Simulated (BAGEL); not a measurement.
**C3H5N (propanenitrile): HF/def2-SVPD (density fitting with cc-pvqz-jkfit)**

Aim: the vertical singlet–triplet gap of C3H5N (propanenitrile) at HF/def2-SVPD (density fitting with cc-pvqz-jkfit), from 2 runs. 

The results are computed with BAGEL 1.2.2.

**Measured values to compare with.**

NIST CCCBDB quotes, for the gas: dipole moment 4.02 D.

The runs below are set against these values where they give the same quantity.

## Step 1: Starting point

The species is C3H5N (9 atoms), meant as a singlet with charge 0. SMILES: `CCC#N`. The coordinates come from a PBE0-D4/def2-TZVP relaxation.

Bond lengths: C1–C2 1.526 Å, C2–C3 1.455 Å, C3–N4 1.150 Å, C1–H5 1.091 Å, C1–H6 1.091 Å, C1–H7 1.091 Å, C2–H8 1.094 Å, C2–H9 1.094 Å. Some angles: C1–C2–C3 112.4°, C2–C3–N4 179.0°, C1–C2–H8 110.8°, C1–C2–H9 110.8°, C3–C2–H8 108.0°, C3–C2–H9 108.0°, C2–C1–H5 110.9°, C2–C1–H6 109.9°, C2–C1–H7 110.9°, H8–C2–H9 106.7°.

## Step 2: The energy at HF/def2-SVPD (density fitting with cc-pvqz-jkfit)

input.json

```json
{ "bagel" : [

{
  "title" : "molecule",
  "basis" : "def2-svpd.json",
  "df_basis" : "cc-pvqz-jkfit",
  "angstrom" : true,
  "geometry" : [
    { "atom" : "C", "xyz" : [   -0.406530,    0.827960,   -0.438170 ] },
    { "atom" : "C", "xyz" : [   -0.117130,   -0.318420,    0.526230 ] },
    { "atom" : "C", "xyz" : [    0.980750,   -1.159530,    0.075140 ] },
    { "atom" : "N", "xyz" : [    1.850440,   -1.812720,   -0.296990 ] },
    { "atom" : "H", "xyz" : [   -0.677880,    0.448780,   -1.424000 ] },
    { "atom" : "H", "xyz" : [   -1.233850,    1.430130,   -0.060230 ] },
    { "atom" : "H", "xyz" : [    0.466080,    1.472300,   -0.550620 ] },
    { "atom" : "H", "xyz" : [   -0.999220,   -0.953050,    0.650040 ] },
    { "atom" : "H", "xyz" : [    0.137320,    0.064530,    1.518590 ] }
  ]
},
{
  "title" : "hf"
},
{
  "title" : "print",
  "file" : "orbitals.molden",
  "orbitals" : true
}

]}
```

The basis set def2-SVPD is read from a file made from the Basis Set Exchange's data (not shown).

Command:

```sh
$ BAGEL_NUM_THREADS=1 BAGEL input.json > input.out
```

The log of the run:

```text
* using 1 threads per process

  ===============================================================
  ===============================================================

  *** Geometry ***

  { "atom" : "C", "xyz" : [     -0.768230,      1.564618,     -0.828021 ] },
  { "atom" : "C", "xyz" : [     -0.221344,     -0.601727,      0.994431 ] },
  { "atom" : "C", "xyz" : [      1.853349,     -2.191194,      0.141994 ] },
  { "atom" : "N", "xyz" : [      3.496825,     -3.425544,     -0.561230 ] },
  { "atom" : "H", "xyz" : [     -1.281008,      0.848071,     -2.690970 ] },
  { "atom" : "H", "xyz" : [     -2.331639,      2.702554,     -0.113818 ] },
  { "atom" : "H", "xyz" : [      0.880764,      2.782244,     -1.040521 ] },
  { "atom" : "H", "xyz" : [     -1.888252,     -1.801003,      1.228398 ] },
  { "atom" : "H", "xyz" : [      0.259497,      0.121944,      2.869719 ] },

  Number of auxiliary basis functions:      679

  Since a DF basis is specified, we compute 2- and 3-index integrals:
    o Being stored without compression. Storage requirement is 0.078 GB

  Number of basis functions:      120
  Number of electrons      :       30

    * METHOD: MOLECULE                             0.45

  *** RHF ***

  === Nuclear Repulsion ===
   103.3563791315

      * DIIS with orbital gradients will be used.

  === RHF iteration (def2-svpd.json) ===
      0       -170.66406821          0.01427122           0.09
      1       -170.77923365          0.00952490           0.09
      2       -170.83336706          0.00260148           0.09
      3       -170.83764244          0.00087742           0.09
      4       -170.83816470          0.00011966           0.09
      5       -170.83818145          0.00003800           0.09
      6       -170.83818321          0.00001377           0.09
      7       -170.83818345          0.00000394           0.09
      8       -170.83818347          0.00000240           0.09
      9       -170.83818348          0.00000123           0.09
     10       -170.83818348          0.00000058           0.10
     11       -170.83818348          0.00000025           0.10
     12       -170.83818348          0.00000006           0.09
     13       -170.83818348          0.00000002           0.09
     14       -170.83818348          0.00000001           0.09
    * SCF iteration converged.

    * Permanent dipole moment:
           (    1.272092,    -1.023271,    -0.465244) a.u.

    * METHOD: HF                                   1.62

    * METHOD: PRINT                                0.02

  ===============================================================
```

Wall time 2.3 s (1 thread of Arm Neoverse V2, shared host); peak memory 0.19 GiB.

## Step 3: The triplet

input.json

```json
{ "bagel": [

{
  "title": "molecule",
  "basis": "def2-svpd.json",
  "df_basis": "cc-pvqz-jkfit",
  "angstrom": "true",
  "geometry": [
    { "atom": "C", "xyz": [   -0.406530,    0.827960,   -0.438170 ] },
    { "atom": "C", "xyz": [   -0.117130,   -0.318420,    0.526230 ] },
    { "atom": "C", "xyz": [    0.980750,   -1.159530,    0.075140 ] },
    { "atom": "N", "xyz": [    1.850440,   -1.812720,   -0.296990 ] },
    { "atom": "H", "xyz": [   -0.677880,    0.448780,   -1.424000 ] },
    { "atom": "H", "xyz": [   -1.233850,    1.430130,   -0.060230 ] },
    { "atom": "H", "xyz": [    0.466080,    1.472300,   -0.550620 ] },
    { "atom": "H", "xyz": [   -0.999220,   -0.953050,    0.650040 ] },
    { "atom": "H", "xyz": [    0.137320,    0.064530,    1.518590 ] }
  ]
},
{ "title": "uhf", "nopen": 2 },
{ "title": "print", "file": "orbitals.molden", "orbitals": "true" }

]}
```

The basis set def2-SVPD is read from a file made from the Basis Set Exchange's data (not shown).

Command:

```sh
$ BAGEL_NUM_THREADS=1 BAGEL input.json > input.out
```

The log of the run:

```text
* using 1 threads per process

  ===============================================================
  ===============================================================

  *** Geometry ***

  { "atom" : "C", "xyz" : [     -0.768230,      1.564618,     -0.828021 ] },
  { "atom" : "C", "xyz" : [     -0.221344,     -0.601727,      0.994431 ] },
  { "atom" : "C", "xyz" : [      1.853349,     -2.191194,      0.141994 ] },
  { "atom" : "N", "xyz" : [      3.496825,     -3.425544,     -0.561230 ] },
  { "atom" : "H", "xyz" : [     -1.281008,      0.848071,     -2.690970 ] },
  { "atom" : "H", "xyz" : [     -2.331639,      2.702554,     -0.113818 ] },
  { "atom" : "H", "xyz" : [      0.880764,      2.782244,     -1.040521 ] },
  { "atom" : "H", "xyz" : [     -1.888252,     -1.801003,      1.228398 ] },
  { "atom" : "H", "xyz" : [      0.259497,      0.121944,      2.869719 ] },

  Number of auxiliary basis functions:      679

  Since a DF basis is specified, we compute 2- and 3-index integrals:
    o Being stored without compression. Storage requirement is 0.078 GB

  Number of basis functions:      120
  Number of electrons      :       30

    * METHOD: MOLECULE                             0.45

  *** Open-shell HF ***

  === Nuclear Repulsion ===
   103.3563791315

      * DIIS with orbital gradients will be used.

  === UHF iteration (def2-svpd.json) ===
      0       -170.29595486          0.02651674           0.19
      1       -170.45577634          0.01916732           0.20
      2       -170.53006273          0.01207566           0.20
      3       -170.57262831          0.00378477           0.20
      4       -170.58602132          0.00210378           0.20
      5       -170.59197185          0.00085406           0.20
      6       -170.59276146          0.00034604           0.20
      7       -170.59302420          0.00015812           0.20
      8       -170.59306744          0.00010430           0.20
      9       -170.59309747          0.00005830           0.20
     10       -170.59310685          0.00002772           0.20
     11       -170.59310867          0.00001289           0.20
     12       -170.59310907          0.00000729           0.20
     13       -170.59310920          0.00000672           0.20
     14       -170.59310925          0.00000714           0.20
     15       -170.59310912          0.00000557           0.20
     16       -170.59310898          0.00000260           0.20
     17       -170.59310897          0.00000119           0.20
     18       -170.59310897          0.00000081           0.20
     19       -170.59310898          0.00000055           0.20
     20       -170.59310898          0.00000028           0.20
     21       -170.59310898          0.00000018           0.20
     22       -170.59310898          0.00000016           0.20
     23       -170.59310898          0.00000017           0.20
     24       -170.59310898          0.00000017           0.20
     25       -170.59310898          0.00000014           0.20
     26       -170.59310898          0.00000011           0.20
     27       -170.59310898          0.00000009           0.20
     28       -170.59310898          0.00000007           0.20
     29       -170.59310898          0.00000006           0.20
     30       -170.59310898          0.00000005           0.20
     31       -170.59310898          0.00000004           0.20
     32       -170.59310898          0.00000004           0.20
     33       -170.59310898          0.00000004           0.20
     34       -170.59310898          0.00000004           0.20
     35       -170.59310898          0.00000004           0.20
     36       -170.59310898          0.00000004           0.20
     37       -170.59310898          0.00000003           0.20
     38       -170.59310898          0.00000002           0.20
     39       -170.59310898          0.00000001           0.20
     40       -170.59310898          0.00000001           0.20
     41       -170.59310898          0.00000001           0.20
     42       -170.59310898          0.00000001           0.20
     43       -170.59310898          0.00000001           0.20
     44       -170.59310898          0.00000001           0.20
     45       -170.59310898          0.00000001           0.20
     46       -170.59310898          0.00000001           0.20
     47       -170.59310898          0.00000001           0.20
     48       -170.59310898          0.00000001           0.20
     49       -170.59310898          0.00000001           0.20
     50       -170.59310898          0.00000001           0.20
     51       -170.59310898          0.00000001           0.20
     52       -170.59310898          0.00000001           0.20
     53       -170.59310898          0.00000001           0.20
     54       -170.59310898          0.00000001           0.20
     55       -170.59310898          0.00000001           0.20
     56       -170.59310898          0.00000001           0.20
     57       -170.59310898          0.00000001           0.20
     58       -170.59310898          0.00000001           0.20
     59       -170.59310898          0.00000001           0.20
     60       -170.59310898          0.00000001           0.20
     61       -170.59310898          0.00000001           0.20
     62       -170.59310898          0.00000001           0.20
     63       -170.59310898          0.00000001           0.20
     64       -170.59310898          0.00000001           0.20
     65       -170.59310898          0.00000001           0.20
     66       -170.59310898          0.00000001           0.20
     67       -170.59310898          0.00000001           0.20
     68       -170.59310898          0.00000001           0.20
     69       -170.59310898          0.00000001           0.20
     70       -170.59310898          0.00000001           0.20
     71       -170.59310898          0.00000001           0.20
     72       -170.59310898          0.00000001           0.20
     73       -170.59310898          0.00000001           0.20
     74       -170.59310898          0.00000001           0.20
     75       -170.59310898          0.00000001           0.20
     76       -170.59310898          0.00000001           0.20
     77       -170.59310898          0.00000001           0.20
     78       -170.59310898          0.00000001           0.20
     79       -170.59310898          0.00000001           0.20
     80       -170.59310898          0.00000001           0.20
    * SCF iteration converged.

    * S^2 (UHF) is 2.0228

    * Permanent dipole moment:
           (    0.970325,    -0.735277,    -0.407583) a.u.

    * METHOD: UHF                                 16.16

    * METHOD: PRINT                                0.02

  ===============================================================
```

It took 17 s on 1 thread of Arm Neoverse V2, shared host; peak memory 0.19 GiB.

## Step 4: Summary of results

At HF/def2-SVPD (density fitting with cc-pvqz-jkfit):

| quantity | value |
| --- | --- |
| singlet: total energy | -170.83818 Eh |
| singlet: dipole moment | 4.31 D |
| singlet: HOMO energy | -12.55 eV |
| singlet: LUMO energy | 2.34 eV |
| singlet: HOMO–LUMO gap | 14.89 eV |
| triplet: total energy | -170.59311 Eh |
| triplet: dipole moment | 3.26 D |
| triplet: ⟨S²⟩ | 2.023 |
| vertical energy of the triplet above the singlet | 6.669 eV |

In words: At this shape the triplet lies 6.67 eV (154 kcal/mol) above the singlet. At HF/def2-SVPD: The measured dipole moment is 4.02 D (NIST CCCBDB); the computed value is 0.29 D (7 %) too high.
